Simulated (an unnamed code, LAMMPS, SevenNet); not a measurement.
Rutile GeO2: properties by level of theory

Reference values: lattice constant a 4.397 Å (measured, temperature not stated, no zero-point or thermal correction; as tabulated in Saito and Ono (2011), arXiv:1008.4998); lattice parameter c 2.862 Å (measured, room temperature, no zero-point or thermal correction; as tabulated in Hiroi (2015), arXiv:1503.02262).

| level (code) | equilibrium lattice constant a (Å) | lattice parameter c (Å) |
|---|---|---|
| ionic model lewis1985b (shell model, LAMMPS) | 4.236 | 3.039 |
| SevenNet-l3i5 | 4.480 | 2.908 |
| PBE-D3(BJ) (unnamed code) | 4.453 | 2.899 |
| PBE-D4 (unnamed code) | 4.448 | 2.898 |

Differences from the reference values (errors of the level alone only where the reference is corrected to a static lattice):

```json
[
 {"level": "ionic model lewis1985b", "lattice constant a (%)": "-3.66", "lattice parameter c (%)": "+6.18"},
 {"level": "SevenNet-l3i5", "lattice constant a (%)": "+1.89", "lattice parameter c (%)": "+1.61"},
 {"level": "PBE-D3(BJ)", "lattice constant a (%)": "+1.27", "lattice parameter c (%)": "+1.29"},
 {"level": "PBE-D4", "lattice constant a (%)": "+1.16", "lattice parameter c (%)": "+1.26"}
]
```

Nearest: lattice constant a, not ranked (reference at room or unstated temperature); lattice parameter c, not ranked (reference at room or unstated temperature).

Empirical potentials (ionic model lewis1985b) are fitted to chosen data: where that held the value shown, agreement is built in, and what lay outside the fit can be far off. Machine-learned potentials (SevenNet-l3i5) are trained on DFT data: a solid inside that data is no test of them.

The unnamed code's density-functional and Hartree–Fock values are scalar-relativistic unless marked +SOC, with PAW data made under PBE.

Differences are worked out from the printed values.

The computed numbers hold no vibrational or temperature effects.

The unnamed code is a quantum-chemistry and plane-wave program.
